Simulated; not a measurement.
## Property card for Zr

Zr:
```
Zr
1.0
    3.24163     0.00000     0.00000
   -1.62081     2.80733     0.00000
    0.00000     0.00000     5.14548
Zr
2
Direct
  0.33333   0.66667   0.75000
  0.66667   0.33333   0.25000
```

Space group P6_3/mmc (No. 194), hcp (Mg type); conventional cell a = 3.242 Å, b = 3.242 Å, c = 5.145 Å, α = 90.00°, β = 90.00°, γ = 120.00°.

Method: plane-wave PAW r²SCAN+D4. The cell and atoms are relaxed at this level. Other levels are named where they apply.

### Cell and energy

```json
{
 "volume_per_atom": "23.41 Å³",
 "density": "6.47 g/cm³"
}
```

### Electronic structure

```json
{
  "electronic_character": "metallic (no gap)",
  "Density of states at the Fermi level": "0.71 states/eV per atom (mean over ±0.08 eV)"
}
```

Measured values beside these (the calculation is for a static lattice, so differences also hold thermal and zero-point effects unless the basis says static lattice):

```tsv
quantity	measured	r²SCAN+D4	basis and source
V (Å³/atom)	23.18	23.41	static lattice; 0 K; as given in K. Lejaeghere, V. Van Speybroeck, G. Van Oost et al., Critical reviews in solid state and materials sciences (2013), arXiv:1204.2733
```

Symmetry was held in the r²SCAN+D4 relaxation. No spin polarisation was allowed. The pairwise dispersion correction was not fitted to metals. Axis ratios of metals converge slowly with the k-mesh, so a and c are less sure than the volume. Scalar-relativistic: spin–orbit coupling is off unless named, which matters more the heavier the elements.

Potentials: the earlier of the program's two PAW sets. The files were generated under PBE; for other functionals the program regenerates the frozen cores, and for LDA and PBEsol the local potential too.
